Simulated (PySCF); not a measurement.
**Difluoroacetonitrile (C2HF2N): NMR shifts and spin-spin couplings at several levels of theory**

Aim: compute the NMR shifts and spin-spin couplings of Difluoroacetonitrile (C2HF2N) (`N#CC(F)F`) at several levels, and see how far they spread and what each costs.

Programs: PySCF 2.14.0, with density-fitted response routines of our own. Each step states its level of theory. These are calculated values for one molecule in the gas phase, unless marked as measured. Atoms count from 0, in the outputs and in this text.

**Experimental background.**

G. Saielli, R. Bini, A. Bagno, Computational 19F NMR. 2. Organic compounds, RSC Adv. 2014, ESI (exp. from Berger-Braun-Kalinowski 1994 and Everett 1995) reports: 19F shift of F3, F4 against CFCl3 (phase not stated) -119.8 ppm.

The results are compared with them further down.

**1. Starting geometry**

6 atoms, charge 0, multiplicity 1; geometry from: MMFF94s.

Bonds of the start (Å): N0–C1 1.16, C1–C2 1.47, C2–F3 1.36, C2–F4 1.36, C2–H5 1.09.

**2. Geometry optimisation at PBE0-D3(BJ)/def2-SVP**

What the job is given:

```
{"job": {"xc": "PBE0", "basis": "def2-SVP", "d3": "d3bj", "grid": 1, "kind": "geom"}, "charge": 0, "multiplicity": 1}
N      2.172327    -0.009949    -0.072647
C      1.010083    -0.005948    -0.021768
C     -0.451844    -0.005037     0.079817
F     -0.956479     1.150999    -0.428690
F     -0.974360    -1.014777    -0.666547
H     -0.799727    -0.115287     1.109835
```

What it wrote:

```text
step   0  E = -330.61508610  max force = 0.026441
step   1  E = -330.61070457  max force = 0.029823
step   2  E = -330.61424357  max force = 0.011863
step   3  E = -330.61566428  max force = 0.004708
step   4  E = -330.61637190  max force = 0.006817
step   5  E = -330.61646667  max force = 0.003645
step   6  E = -330.61648985  max force = 0.000622
step   7  E = -330.61649106  max force = 0.000145
optimisation converged
```

Wall time 14 s (1 thread, shared host).

The steps of the relaxation: (the energy doesn't fall at every step)

```tsv
step	energy from step 0 (eV)	largest force component (eV/Å)
0	0.0000	1.3597
1	0.1192	1.5336
2	0.0229	0.6100
3	-0.0157	0.2421
4	-0.0350	0.3505
5	-0.0376	0.1874
6	-0.0382	0.0320
7	-0.0382	0.0075
```

Close pairs (by a distance rule), those that changed most:

```tsv
bond	before (Å)	after (Å)	change (Å)
C2–F3	1.360	1.339	-0.021
C2–F4	1.360	1.339	-0.021
C1–C2	1.465	1.480	+0.015
C2–H5	1.093	1.104	+0.011
N0–C1	1.163	1.155	-0.009
```

The end geometry stands in the next job.

```tsv
at the end point	value
point group (found at 0.08 Å tolerance)	Cs
rotational constants (GHz, main isotopes)	10.047, 4.110, 3.098
dipole moment (D)	2.40
```

**3. Shielding tensors: PBE0/cc-pVDZ**

What the job is given:

```
{"job": {"kind": "nmr", "xc": "PBE0", "basis": "cc-pVDZ", "pop": true}, "charge": 0, "multiplicity": 1}
N      0.459389     2.085753    -0.339540
C      0.214717     0.972552    -0.155185
C     -0.114210    -0.444466     0.118346
F     -1.045967    -0.863115    -0.747545
F      0.985796    -1.195228    -0.023212
H     -0.499727    -0.555473     1.147136
```

Level: GIAO PBE0/cc-pVDZ NMR shielding, non-relativistic, gas phase.

What it wrote:

```text
coarse grid: 6032 points
cycle   1  E = -330.7547070816  dE =  7.797e-01  |g| = 8.035e-01  |ddm| = 4.684e+00
cycle   2  E = -330.4313583715  dE =  3.233e-01  |g| = 1.509e+00  |ddm| = 2.597e+00
cycle   3  E = -330.8641232317  dE = -4.328e-01  |g| = 2.605e-01  |ddm| = 1.816e+00
cycle   4  E = -330.8776968879  dE = -1.357e-02  |g| = 5.727e-02  |ddm| = 3.536e-01
cycle   5  E = -330.8783605099  dE = -6.636e-04  |g| = 8.724e-03  |ddm| = 7.466e-02
cycle   6  E = -330.8783754118  dE = -1.490e-05  |g| = 1.936e-03  |ddm| = 1.625e-02
cycle   7  E = -330.8783762631  dE = -8.513e-07  |g| = 2.833e-04  |ddm| = 3.327e-03
final grid: 61992 points
cycle   8  E = -330.8859981894  dE = -1.984e-05  |g| = 5.121e-03  |ddm| = 3.779e-02
cycle   9  E = -330.8859954517  dE =  2.738e-06  |g| = 6.810e-03  |ddm| = 1.619e-02
cycle  10  E = -330.8860034003  dE = -7.949e-06  |g| = 4.492e-04  |ddm| = 8.515e-03
cycle  11  E = -330.8860034446  dE = -4.428e-08  |g| = 7.929e-05  |ddm| = 1.033e-03
cycle  12  E = -330.8860034453  dE = -6.899e-10  |g| = 4.801e-05  |ddm| = 1.381e-04
cycle  13  E = -330.8860034457  dE = -3.761e-10  |g| = 2.228e-05  |ddm| = 7.409e-05
converged SCF energy = -330.8860034457

GIAO shielding tensors (ppm)
atom      isotropic    diamagn.    paramagn.     s11        s22        s33       span
  0 N      -17.275     339.565    -356.840   -170.403   -165.010    283.589    453.991
  1 C       87.215     265.595    -178.380    -17.550    -14.624    293.820    311.370
  2 C       98.181     241.006    -142.825     75.506     99.341    119.695     44.189
  3 F      324.870     468.438    -143.567    217.546    344.437    412.627    195.081
  4 F      324.925     468.434    -143.509    217.573    344.609    412.592    195.019
  5 H       25.566      27.705      -2.139     23.668     23.889     29.143      5.475
```

Run time: 4.1 s. Hardware: 1 thread, shared host.

The references, computed at this level on geometries of the same kind, shield at (ppm): 1H TMS 31.29, 13C TMS 196.8, 19F CFCl3 200.9, 15N NH3 273.1. Their shielding less the atom's gives the shift. The references are single molecules in the gas phase, so shifts against H2O, NH3, PH3, H3PO4 or CFCl3 are not on the usual liquid scales and can be off by tens of ppm. Atoms listed in one row are averaged.

```tsv
atoms	environment	σ (ppm)	δ (ppm)	measured
C1	nitrile carbon	87.2	109.5	–
C2	sp3 CH bonded to 2 F, α to a nitrile	98.2	98.6	–
H5	hydrogen on an sp3 CH bonded to 2 F, α to a nitrile	25.57	5.72	–
N0	nitrile nitrogen	-17.3	290.4	–
F3, F4	fluorine of a CF2 group	324.9	-124.0	-119.8
```

Sources of the measured values: G. Saielli, R. Bini, A. Bagno, Computational 19F NMR. 2. Organic compounds, RSC Adv. 2014, ESI (exp. from Berger-Braun-Kalinowski 1994 and Everett 1995), against CFCl3.

The run also stored atomic charges by several schemes (e):

```tsv
atoms	Mulliken	IAO	Hirshfeld	ESP fit
N0	-0.11	-0.17	-0.16	-0.34
C1	-0.08	0.09	0.06	0.26
C2	0.46	0.43	0.17	0.28
F3, F4	-0.17	-0.27	-0.07	-0.15
```

Mayer bond orders: N0–C1 3.15, C1–C2 0.95, C2–F3 1.14, C2–F4 1.14.

**4. NMR shieldings: PBE0/cc-pVTZ**

Settings changed since step 3:

```diff
@@ -1,2 +1,2 @@
-{"job": {"kind": "nmr", "xc": "PBE0", "basis": "cc-pVDZ", "pop": true}, "charge": 0, "multiplicity": 1}
+{"job": {"kind": "nmr", "xc": "PBE0", "basis": "cc-pVTZ", "pop": true}, "charge": 0, "multiplicity": 1}
 N      0.459389     2.085753    -0.339540
```

With the program's defaults for keys left out, this is: GIAO PBE0/cc-pVTZ NMR shielding, non-relativistic, gas phase.

What it wrote:

```text
coarse grid: 6032 points
cycle   1  E = -330.8756328982  dE =  7.517e-01  |g| = 7.959e-01  |ddm| = 4.868e+00
cycle   2  E = -330.5654892012  dE =  3.101e-01  |g| = 1.519e+00  |ddm| = 2.300e+00
cycle   3  E = -330.9769260306  dE = -4.114e-01  |g| = 2.583e-01  |ddm| = 1.644e+00
cycle   4  E = -330.9890857848  dE = -1.216e-02  |g| = 6.985e-02  |ddm| = 3.440e-01
cycle   5  E = -330.9900278234  dE = -9.420e-04  |g| = 1.226e-02  |ddm| = 8.679e-02
cycle   6  E = -330.9900540326  dE = -2.621e-05  |g| = 1.959e-03  |ddm| = 1.849e-02
cycle   7  E = -330.9900547976  dE = -7.650e-07  |g| = 2.558e-04  |ddm| = 3.240e-03
final grid: 61992 points
cycle   8  E = -330.9901028736  dE = -4.322e-05  |g| = 4.953e-03  |ddm| = 4.753e-02
cycle   9  E = -330.9901006304  dE =  2.243e-06  |g| = 6.492e-03  |ddm| = 1.392e-02
cycle  10  E = -330.9901071205  dE = -6.490e-06  |g| = 6.413e-04  |ddm| = 7.218e-03
cycle  11  E = -330.9901071713  dE = -5.082e-08  |g| = 3.049e-04  |ddm| = 1.198e-03
cycle  12  E = -330.9901071827  dE = -1.135e-08  |g| = 2.040e-04  |ddm| = 5.083e-04
cycle  13  E = -330.9901071910  dE = -8.371e-09  |g| = 1.484e-05  |ddm| = 2.243e-04
cycle  14  E = -330.9901071911  dE = -3.246e-11  |g| = 4.973e-06  |ddm| = 2.335e-05
converged SCF energy = -330.9901071911

GIAO shielding tensors (ppm)
atom      isotropic    diamagn.    paramagn.     s11        s22        s33       span
  0 N      -43.134     332.623    -375.758   -206.191   -202.651    279.439    485.630
  1 C       72.190     269.080    -196.891    -40.207    -36.849    293.625    333.832
  2 C       84.183     235.090    -150.907     61.283     85.426    105.839     44.556
  3 F      309.646     467.779    -158.133    193.570    336.738    398.630    205.060
  4 F      309.714     467.769    -158.055    193.617    336.922    398.604    204.987
  5 H       25.350      27.953      -2.603     23.523     23.803     28.723      5.201
```

It took 10 s on 1 thread, shared host.

This run: δ C1 115.1, C2 103.1, N0 309.9, F3 -127.1, H5 5.94 ppm (means over like atoms).

**5. Shielding tensors: PBE0/aug-cc-pVDZ**

Settings changed since step 4:

```diff
@@ -1,2 +1,2 @@
-{"job": {"kind": "nmr", "xc": "PBE0", "basis": "cc-pVTZ", "pop": true}, "charge": 0, "multiplicity": 1}
+{"job": {"kind": "nmr", "xc": "PBE0", "basis": "aug-cc-pVDZ", "pop": true}, "charge": 0, "multiplicity": 1}
 N      0.459389     2.085753    -0.339540
```

Method: GIAO PBE0/aug-cc-pVDZ NMR shielding, non-relativistic, gas phase.

What it wrote:

```text
coarse grid: 6032 points
cycle   1  E = -330.7980830736  dE =  7.706e-01  |g| = 7.354e-01  |ddm| = 5.594e+00
cycle   2  E = -330.5055338366  dE =  2.925e-01  |g| = 1.421e+00  |ddm| = 2.522e+00
cycle   3  E = -330.8930479201  dE = -3.875e-01  |g| = 2.381e-01  |ddm| = 1.873e+00
cycle   4  E = -330.9041838662  dE = -1.114e-02  |g| = 5.670e-02  |ddm| = 3.504e-01
cycle   5  E = -330.9048125669  dE = -6.287e-04  |g| = 1.275e-02  |ddm| = 7.717e-02
cycle   6  E = -330.9048429061  dE = -3.034e-05  |g| = 1.784e-03  |ddm| = 2.029e-02
cycle   7  E = -330.9048436114  dE = -7.053e-07  |g| = 2.467e-04  |ddm| = 3.605e-03
final grid: 61992 points
cycle   8  E = -330.9125012431  dE = -2.170e-05  |g| = 5.147e-03  |ddm| = 6.663e-02
cycle   9  E = -330.9124983043  dE =  2.939e-06  |g| = 6.929e-03  |ddm| = 1.823e-02
cycle  10  E = -330.9125064842  dE = -8.180e-06  |g| = 5.720e-04  |ddm| = 8.606e-03
cycle  11  E = -330.9125065460  dE = -6.183e-08  |g| = 2.018e-04  |ddm| = 1.393e-03
cycle  12  E = -330.9125065489  dE = -2.847e-09  |g| = 1.675e-04  |ddm| = 4.175e-04
cycle  13  E = -330.9125065548  dE = -5.944e-09  |g| = 1.349e-05  |ddm| = 1.993e-04
cycle  14  E = -330.9125065548  dE = -3.109e-11  |g| = 5.508e-06  |ddm| = 2.659e-05
converged SCF energy = -330.9125065548

GIAO shielding tensors (ppm)
atom      isotropic    diamagn.    paramagn.     s11        s22        s33       span
  0 N      -16.616     315.701    -332.318   -167.760   -164.812    282.722    450.481
  1 C       84.310     263.552    -179.241    -22.092    -18.351    293.374    315.466
  2 C       97.372     227.941    -130.569     74.463     98.642    119.012     44.548
  3 F      315.697     466.265    -150.567    205.853    342.522    398.717    192.864
  4 F      315.767     466.297    -150.530    205.914    342.701    398.687    192.773
  5 H       25.195      28.806      -3.611     23.342     23.629     28.615      5.273
```

Wall time 7.2 s (1 thread, shared host).

This run: δ C1 110.8, C2 97.7, N0 286.5, F3 -121.6, H5 6.20 ppm (means over like atoms).

**6. Shielding tensors: PBE0/IGLO-III**

Settings changed since step 5:

```diff
@@ -1,2 +1,2 @@
-{"job": {"kind": "nmr", "xc": "PBE0", "basis": "aug-cc-pVDZ", "pop": true}, "charge": 0, "multiplicity": 1}
+{"job": {"kind": "nmr", "xc": "PBE0", "basis": "IGLO-III", "pop": true}, "charge": 0, "multiplicity": 1}
 N      0.459389     2.085753    -0.339540
```

With the program's defaults for keys left out, this is: GIAO PBE0/IGLO-III NMR shielding, non-relativistic, gas phase.

What it wrote:

```text
coarse grid: 6032 points
cycle   1  E = -330.8887846517  dE =  7.618e-01  |g| = 8.007e-01  |ddm| = 1.926e+00
cycle   2  E = -330.5709195540  dE =  3.179e-01  |g| = 1.535e+00  |ddm| = 8.632e-01
cycle   3  E = -330.9913055927  dE = -4.204e-01  |g| = 2.610e-01  |ddm| = 6.108e-01
cycle   4  E = -331.0035377417  dE = -1.223e-02  |g| = 7.459e-02  |ddm| = 1.158e-01
cycle   5  E = -331.0045987372  dE = -1.061e-03  |g| = 1.369e-02  |ddm| = 3.354e-02
cycle   6  E = -331.0046310289  dE = -3.229e-05  |g| = 2.057e-03  |ddm| = 8.768e-03
cycle   7  E = -331.0046318643  dE = -8.354e-07  |g| = 2.428e-04  |ddm| = 1.196e-03
final grid: 61992 points
cycle   8  E = -331.0107116323  dE = -6.834e-05  |g| = 4.730e-03  |ddm| = 4.892e-02
cycle   9  E = -331.0107097856  dE =  1.847e-06  |g| = 5.970e-03  |ddm| = 4.688e-03
cycle  10  E = -331.0107153365  dE = -5.551e-06  |g| = 8.998e-04  |ddm| = 2.483e-03
cycle  11  E = -331.0107153972  dE = -6.070e-08  |g| = 6.482e-04  |ddm| = 6.119e-04
cycle  12  E = -331.0107154772  dE = -8.004e-08  |g| = 2.189e-04  |ddm| = 2.862e-04
cycle  13  E = -331.0107154861  dE = -8.907e-09  |g| = 1.535e-05  |ddm| = 8.760e-05
cycle  14  E = -331.0107154862  dE = -3.411e-11  |g| = 5.313e-06  |ddm| = 9.525e-06
converged SCF energy = -331.0107154862

GIAO shielding tensors (ppm)
atom      isotropic    diamagn.    paramagn.     s11        s22        s33       span
  0 N      -51.961     339.438    -391.399   -218.647   -214.833    277.598    496.245
  1 C       64.692     254.767    -190.075    -51.963    -48.446    294.484    346.447
  2 C       78.872     244.880    -166.008     55.808     80.170    100.638     44.830
  3 F      303.776     462.104    -158.328    185.376    331.903    394.050    208.674
  4 F      303.855     462.099    -158.245    185.438    332.107    394.019    208.581
  5 H       25.247      26.995      -1.748     23.390     23.697     28.655      5.266
```

It took 12 s on 1 thread, shared host.

This run: δ C1 119.1, C2 104.9, N0 312.5, F3 -129.2, H5 6.13 ppm (means over like atoms).

**7. Shielding tensors: PBE0/pcSseg-0**

Settings changed since step 6:

```diff
@@ -1,2 +1,2 @@
-{"job": {"kind": "nmr", "xc": "PBE0", "basis": "IGLO-III", "pop": true}, "charge": 0, "multiplicity": 1}
+{"job": {"kind": "nmr", "xc": "PBE0", "basis": "pcSseg-0", "pop": true}, "charge": 0, "multiplicity": 1}
 N      0.459389     2.085753    -0.339540
```

Method: GIAO PBE0/pcSseg-0 NMR shielding, non-relativistic, gas phase.

What it wrote:

```text
coarse grid: 6032 points
cycle   1  E = -330.0235861375  dE =  7.683e-01  |g| = 7.453e-01  |ddm| = 2.898e+00
cycle   2  E = -329.7407154001  dE =  2.829e-01  |g| = 1.428e+00  |ddm| = 2.477e+00
cycle   3  E = -330.1335320709  dE = -3.928e-01  |g| = 2.504e-01  |ddm| = 1.511e+00
cycle   4  E = -330.1455683213  dE = -1.204e-02  |g| = 4.801e-02  |ddm| = 2.251e-01
cycle   5  E = -330.1460537696  dE = -4.854e-04  |g| = 8.770e-03  |ddm| = 5.357e-02
cycle   6  E = -330.1460691027  dE = -1.533e-05  |g| = 6.602e-04  |ddm| = 9.531e-03
cycle   7  E = -330.1460692127  dE = -1.100e-07  |g| = 2.112e-04  |ddm| = 1.115e-03
final grid: 61992 points
cycle   8  E = -330.0932072428  dE = -9.921e-06  |g| = 2.512e-03  |ddm| = 1.276e-02
cycle   9  E = -330.0932078013  dE = -5.585e-07  |g| = 1.888e-03  |ddm| = 4.199e-03
cycle  10  E = -330.0932083856  dE = -5.844e-07  |g| = 9.111e-04  |ddm| = 2.191e-03
cycle  11  E = -330.0932085559  dE = -1.702e-07  |g| = 1.496e-04  |ddm| = 8.790e-04
cycle  12  E = -330.0932085602  dE = -4.303e-09  |g| = 4.330e-05  |ddm| = 1.498e-04
cycle  13  E = -330.0932085604  dE = -2.599e-10  |g| = 1.566e-05  |ddm| = 4.789e-05
converged SCF energy = -330.0932085604

GIAO shielding tensors (ppm)
atom      isotropic    diamagn.    paramagn.     s11        s22        s33       span
  0 N      -65.990     318.892    -384.881   -240.123   -237.142    279.297    519.420
  1 C       62.669     285.415    -222.745    -55.503    -52.487    295.998    351.500
  2 C       78.021     230.373    -152.352     52.487     79.192    102.383     49.896
  3 F      322.676     468.754    -146.079    208.270    325.936    433.821    225.552
  4 F      322.686     468.740    -146.054    208.253    326.021    433.785    225.532
  5 H       25.882      24.087       1.795     23.579     24.002     30.065      6.485
```

It took 2.7 s on 1 thread, shared host.

This run: δ C1 130.8, C2 115.5, N0 332.0, F3 -144.3, H5 6.95 ppm (means over like atoms).

**8. Indirect couplings: HF/pcJ-1**

Settings changed since step 7:

```diff
@@ -1,2 +1,2 @@
-{"job": {"kind": "nmr", "xc": "PBE0", "basis": "pcSseg-0", "pop": true}, "charge": 0, "multiplicity": 1}
+{"job": {"kind": "j", "xc": "HF", "basis": "pcJ-1"}, "charge": 0, "multiplicity": 1}
 N      0.459389     2.085753    -0.339540
```

Level: HF/pcJ-1 indirect spin-spin coupling, non-relativistic, gas phase.

What it wrote:

```text
final grid: 61992 points
cycle   1  E = -329.4134870757  dE =  8.828e-01  |g| = 9.120e-01  |ddm| = 2.182e+00
cycle   2  E = -329.5065184981  dE = -9.303e-02  |g| = 7.164e-01  |ddm| = 8.234e-01
cycle   3  E = -329.5974581034  dE = -9.094e-02  |g| = 1.040e-01  |ddm| = 4.130e-01
cycle   4  E = -329.6000101315  dE = -2.552e-03  |g| = 4.394e-02  |ddm| = 8.275e-02
cycle   5  E = -329.6004943200  dE = -4.842e-04  |g| = 1.052e-02  |ddm| = 4.909e-02
cycle   6  E = -329.6005276045  dE = -3.328e-05  |g| = 3.267e-03  |ddm| = 1.183e-02
cycle   7  E = -329.6005321978  dE = -4.593e-06  |g| = 7.943e-04  |ddm| = 5.550e-03
cycle   8  E = -329.6005324174  dE = -2.196e-07  |g| = 1.731e-04  |ddm| = 9.881e-04
cycle   9  E = -329.6005324318  dE = -1.435e-08  |g| = 4.264e-05  |ddm| = 2.660e-04
cycle  10  E = -329.6005324330  dE = -1.276e-09  |g| = 1.715e-05  |ddm| = 6.750e-05
cycle  11  E = -329.6005324334  dE = -3.368e-10  |g| = 7.896e-06  |ddm| = 3.029e-05
converged SCF energy = -329.6005324334

Indirect spin-spin couplings (Hz)
  i      j    bonds     total        FC       PSO       DSO        SD
  0 N    1 C    1   -121.065   -90.228    -6.426    -0.001   -24.410
  0 N    2 C    2     19.050    20.442    -0.483     0.049    -0.959
  0 N    3 F    3    -23.393   -27.830     1.695     0.157     2.585
  0 N    4 F    3    -23.288   -27.725     1.690     0.157     2.589
  0 N    5 H    3    -11.024   -10.950    -0.728     0.194     0.460
  1 C    2 C    1    193.150   194.101    -1.183     0.344    -0.113
  1 C    3 F    2    -17.231   -20.322     0.030     0.057     3.004
  1 C    4 F    2    -16.745   -19.847     0.034     0.057     3.011
  1 C    5 H    2    -32.403   -33.099    -0.166     0.023     0.839
  2 C    3 F    1   -157.694  -163.668    -9.128     0.969    14.132
  2 C    4 F    1   -157.775  -163.801    -9.091     0.969    14.148
  2 C    5 H    1    248.778   248.273    -0.870     1.372     0.002
  3 F    4 F    2    429.633   201.191   136.448    -0.922    92.917
  3 F    5 H    2     56.306    59.775     2.340    -1.279    -4.530
  4 F    5 H    2     56.406    59.866     2.346    -1.282    -4.525
```

Run time: 6.8 s. Hardware: 1 thread, shared host.

A normal end doesn't make this result sound: the reference is near a triplet instability, so Fermi-contact and spin-dipole terms are unreliable. Its HOMO lies at -13.96 eV, against -10.42 eV in step 3 (PBE0/cc-pVDZ), a different level, so the two don't compare directly.

**9. Spin-spin couplings: LDA/pcJ-1**

Settings changed since step 8:

```diff
@@ -1,2 +1,2 @@
-{"job": {"kind": "j", "xc": "HF", "basis": "pcJ-1"}, "charge": 0, "multiplicity": 1}
+{"job": {"kind": "j", "xc": "LDA", "basis": "pcJ-1"}, "charge": 0, "multiplicity": 1}
 N      0.459389     2.085753    -0.339540
```

With the program's defaults for keys left out, this is: LDA/pcJ-1 indirect spin-spin coupling, non-relativistic, gas phase.

What it wrote:

```text
coarse grid: 6032 points
cycle   1  E = -328.7017384791  dE =  6.389e-01  |g| = 7.216e-01  |ddm| = 2.300e+00
cycle   2  E = -328.1833663394  dE =  5.184e-01  |g| = 1.788e+00  |ddm| = 1.494e+00
cycle   3  E = -328.7547234221  dE = -5.714e-01  |g| = 4.212e-01  |ddm| = 1.189e+00
cycle   4  E = -328.7881337977  dE = -3.341e-02  |g| = 1.134e-01  |ddm| = 2.747e-01
cycle   5  E = -328.7905672428  dE = -2.433e-03  |g| = 2.512e-02  |ddm| = 8.454e-02
cycle   6  E = -328.7906962462  dE = -1.290e-04  |g| = 4.786e-03  |ddm| = 2.257e-02
cycle   7  E = -328.7907010149  dE = -4.769e-06  |g| = 1.241e-03  |ddm| = 3.978e-03
final grid: 61992 points
cycle   8  E = -328.8226224633  dE = -1.177e-04  |g| = 4.872e-03  |ddm| = 1.071e-02
cycle   9  E = -328.8226174633  dE =  5.000e-06  |g| = 6.419e-03  |ddm| = 5.076e-03
cycle  10  E = -328.8226212953  dE = -3.832e-06  |g| = 3.805e-03  |ddm| = 5.173e-03
cycle  11  E = -328.8226232039  dE = -1.909e-06  |g| = 2.360e-03  |ddm| = 3.067e-03
cycle  12  E = -328.8226242518  dE = -1.048e-06  |g| = 1.970e-04  |ddm| = 1.271e-03
cycle  13  E = -328.8226242592  dE = -7.485e-09  |g| = 3.835e-05  |ddm| = 1.342e-04
cycle  14  E = -328.8226242595  dE = -2.036e-10  |g| = 1.315e-05  |ddm| = 2.766e-05
converged SCF energy = -328.8226242595

Indirect spin-spin couplings (Hz)
  i      j    bonds     total        FC       PSO       DSO        SD
  0 N    1 C    1     -6.332    -1.899     0.661    -0.007    -5.087
  0 N    2 C    2      2.815     3.590    -0.556     0.049    -0.268
  0 N    3 F    3      2.529    -0.211     1.661     0.156     0.923
  0 N    4 F    3      2.523    -0.207     1.658     0.157     0.915
  0 N    5 H    3     -0.893    -0.433    -0.612     0.192    -0.040
  1 C    2 C    1     66.783    67.315    -1.493     0.352     0.609
  1 C    3 F    2     29.776    29.571    -1.025     0.057     1.173
  1 C    4 F    2     29.894    29.674    -1.020     0.057     1.184
  1 C    5 H    2      6.176     6.114    -0.017     0.033     0.045
  2 C    3 F    1   -330.171  -324.548   -17.563     0.975    10.965
  2 C    4 F    1   -330.148  -324.589   -17.513     0.975    10.978
  2 C    5 H    1    153.983   153.037    -0.991     1.457     0.480
  3 F    4 F    2    266.979   -34.411   198.281    -0.927   104.036
  3 F    5 H    2     42.137    44.949     1.370    -1.240    -2.942
  4 F    5 H    2     42.126    44.930     1.380    -1.243    -2.941
```

Wall time 6.3 s (1 thread, shared host).

A choice of the couplings up to four bonds, sorted by the number of bonds, with means over like pairs; isotopes 13C, 19F, 1H, 15N:

```tsv
pair	bonds	J (Hz)	Fermi contact (Hz)
C2–F3	1	-330.2	-324.6
C2–H5	1	154.0	153.0
C1–C2	1	66.8	67.3
N0–C1	1	-6.3	-1.9
F3–F4	2	267.0	-34.4
F3–H5	2	42.1	44.9
C1–F3	2	29.8	29.6
C1–H5	2	6.2	6.1
N0–C2	2	2.8	3.6
N0–F3	3	2.5	-0.2
```

Quadrupole couplings from the field gradients of the same density:

```tsv
atom	isotope	eQq/h (MHz)	η
N0	14N	-4.765	0.04
```

Shifts (PBE0/cc-pVDZ, unscaled) and these couplings together give the proton spectrum at 400 MHz below.

1H NMR δ 5.72 (t, J = 42.1 Hz, 1H).

[end of part 1 of 2]
